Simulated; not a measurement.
Consider the following.

Ag2PdO2:
Space group Immm (No. 71); a = 2.941 Å, b = 4.445 Å, c = 9.748 Å, α = β = γ = 90.00°

```
atom  site  symmetry       x       y       z
----  ----  --------  ------  ------  ------
Pd      2a       mmm  0.0000  0.0000  0.0000
O       4j       mm2  0.5000  0.0000  0.1418
Ag      4i       mm2  0.0000  0.0000  0.3599
```
(The calculation used a cell of 5 atoms; values per cell refer to that cell.)

This is the LDA-relaxed structure.

Problem. All from LDA (plane waves, PAW), unless another level is named. Give the electronic character.

Solution. metallic (no gap).

Problem. And the density of states at the Fermi level?

Solution. 0.04 states/eV per atom (mean over ±0.08 eV).

Problem. And the formation energy from the elements (no fitted shifts)?

Solution. -0.22 eV/atom.

The workflow started from an entry of the Crystallography Open Database (COD). Whether it is the stable phase at ambient conditions was not checked. The cell was relaxed with LDA under the symmetry of its start; of distortions, only those at the zone centre were tested. No spin polarisation was allowed. The measured gap is 0.18 eV (electrical transport; temperature not stated; as given in Jiangang He, Cesare Franchini, Journal of Physics Condensed Matter (2017), arXiv:1706.08159), which this level misses. The references are the lowest solids computed at this level, not always the standard phases (solids in place of the gases). Scalar-relativistic: spin–orbit coupling is off unless named, which matters more the heavier the elements.

Potentials: the later of the program's two PAW sets.
